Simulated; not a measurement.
**BSi− (triplet): inputs that go wrong**

2 inputs are run for BSi− (triplet) as typed; the log has to tell whether the result can be used and what must change.

Program: an electronic-structure code, Gaussian basis. Level of theory: the settings change from run to run. These are calculated values, not measurements.

17 further runs of the same task are left out: 8 that didn't finish, 9 set aside as unsound or not needed.

## (1) The system

The geometry is a PBE0/def2-TZVPD stationary point (not a proven minimum).

2 atoms, charge -1, spin multiplicity 3.

Atoms are counted from 1 here; the program's logs count them from 0.

Bond lengths: Si1–B2 1.853 Å.

## (2) Try 1

File in.yaml:

```yaml
crystal:
  periodic: [false, false, false]
  atoms:
    - {symbol: Si, position_ang: [0.000000, 0.000000, 0.000000]}
    - {symbol: B, position_ang: [0.000000, 0.000000, 1.853300]}
basis:
  gaussian: {orbitals: def2-mTZVP}
total_charge: -1
magnetization: {spin_polarized: false, initial_magnetization: 2}
correlation: {method: fic_mrcisd_q, electrons: all, active_space: {window: {electrons: 4, orbitals: 4}, states: [{multiplicity: 3, weights: [1, 1]}], root: 2}}
accuracy: high
```

Command:

```
$ dft run in.yaml --threads 1 --pin off --events-out ev --progress --plain --max-ram 2393MiB
```

Log:

```text
Error: the active space averages no state 2, counted from zero
```

Run time: 0.04 s. Hardware: 1 thread of Intel Xeon at 2.50GHz, shared host.

What is wrong: The run was refused. The root asked for lies beyond the states averaged. Cure: average more states or name a lower root.

## (3) Try 2

File in.yaml:

```yaml
crystal:
  periodic: [false, false, false]
  atoms:
    - {symbol: Si, position_ang: [0.000000, 0.000000, 0.000000]}
    - {symbol: B, position_ang: [0.000000, 0.000000, 3.502181]}
basis:
  gaussian: {orbitals: aug-cc-pVDZ}
total_charge: -1
magnetization: {spin_polarized: true, initial_magnetization: 2}
correlation: {method: mp2, electrons: valence}
```

Same command.

Log, shortened:

```text
Functional definition: HF
  name "HF"
  cite "Fock, Z. Phys. 61, 126 (1930) doi:10.1007/BF01340294"
  parent pbe
[...]
510 factors; integrals over basis functions are off by at most 5.7e-4 eV
[...]
mean field -8528.68324072 eV, -313.4233281474 hartree, gradient 2.4e-6 eV, S^2 3.037398; 19 other end points of the search recorded, 0 dependent functions left out
6 core orbitals not correlated: weight in the atoms' cores, before any rotation towards them, 1.000 or more for the frozen orbitals, at most 0.000 for the correlated occupied ones
reference -8528.68324072 eV, -313.4233281474 hartree; 5, 3 occupied and 39, 41 virtual orbitals, 510 factors
second order -2.83019450 eV of doubles, -0.00000000 eV of singles
Total energy: -8531.51343522 eV, -313.5273358769 hartree
```

Run time: 22 s. Hardware: 1 thread of Intel Xeon at 2.50GHz, shared host.

Diagnosis: The run converged, which proves nothing about the input. The coordinates are scaled by the bohr-ångström factor. The shortest distance is 3.50 Å, against 1.85 Å in the geometry of step 1. Its energy belongs to another geometry. Cure: restore the coordinates in ångström.

## (4) How the runs ended

```
try                     level      ended                                                   cause    time
  1  MRCISD+Q(4,4)/def2-mTZVP    refused      the root asked for lies beyond the states averaged  0.04 s
  2    MP2 on UHF/aug-cc-pVDZ  converged  the coordinates are scaled by the bohr-ångström factor    22 s
```

1 refused, 1 converged. The input that converges on a wrong geometry or spin is the dangerous one: no error points at it, so geometry and ⟨S²⟩ have to be checked.
